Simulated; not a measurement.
According to plane-wave PAW PBEsol, MgTe in the zinc blende structure (F-43m) relaxes to a = 6.439 Å. Mg has 4 nearest neighbours from 2.79 Å (tetrahedral); Te has 4 nearest neighbours from 2.79 Å (tetrahedral). Its formation energy from the elements is -0.82 eV/atom, with no fitted shifts.

It is gapped at this level: 2.35 eV (direct). The valence maximum lies at Γ and the conduction minimum at Γ. HSE06 on the same cell gives 3.33 eV. Gap from PBEsol with spin–orbit coupling: 2.08 eV. Electrons at the band edge weigh 0.16 mₑ (isotropic).

An equation-of-state fit gives a bulk modulus of 362 kbar. The relaxed-ion elastic constants in GPa are C11 = 45.5, C12 = 31.6, C44 = 16.4. The elastic constants imply a Debye temperature near 183 K. Perturbation theory gives ε∞ = 5.61. Born charges are Mg +1.91, Te -1.91 e. Bader charges are Mg +1.53, Te -1.53 e.

Measured, for comparison: gap (eV) 3.67 [0 K or low temperature; 2 K; as given in arXiv:1206.3780] against 2.35 (2.08 with spin–orbit coupling); HSE06 3.33. The calculation is for a static lattice.

The PBEsol relaxation kept the symmetry of its start. The references are the lowest solids computed at this level, not always the standard phases. Scalar-relativistic: spin–orbit coupling is off unless named, which matters more the heavier the elements.

Potentials: the later of the program's two PAW sets.
